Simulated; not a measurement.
A calculation on 1T (CdI2-type) ZrSe2 returned lattice constant a 3.838 Å, lattice parameter c 8.201 Å, equilibrium volume per atom 34.98 Å³/atom.

For reference: lattice constant a 3.77 Å (measured, temperature not stated, not corrected to a static lattice; as tabulated in Björkman (2014), arXiv:1406.2436); lattice parameter c 6.122 Å (measured, temperature not stated, zero-point anharmonic expansion removed (computed with revB86b-DF2); no thermal correction; as tabulated in Björkman (2014), arXiv:1406.2436).

Task: Which level of theory produced these numbers?
A) PBE-D4
B) revPBE
C) HSE06-D3(BJ)
D) RPBE

Result: D, RPBE

The others give: HSE06-D3(BJ) 3.720 Å, 5.941 Å, 23.74 Å³/atom; PBE-D4 3.752 Å, 6.128 Å, 24.90 Å³/atom; revPBE 3.828 Å, 8.963 Å, 38.34 Å³/atom.

Unless a cell is named, each level is at its own relaxed cell (HSE06-D3(BJ) 23.74, PBE-D4 24.90, revPBE 37.92, RPBE 34.88 Å³/atom). The equilibrium volumes of revPBE and RPBE come from Birch–Murnaghan fits and so differ slightly from those of the cells.

Caveats: for a layered or molecular solid the relaxed cell lies over 5 % above the published volume, where the minimum can be shallow (revPBE, RPBE); the cell comes from a level without a dispersion term, which matters for the spacing of layers, chains or molecules (revPBE, RPBE). The program's density-functional and Hartree–Fock values are scalar-relativistic unless marked +SOC, with PAW data made under PBE.
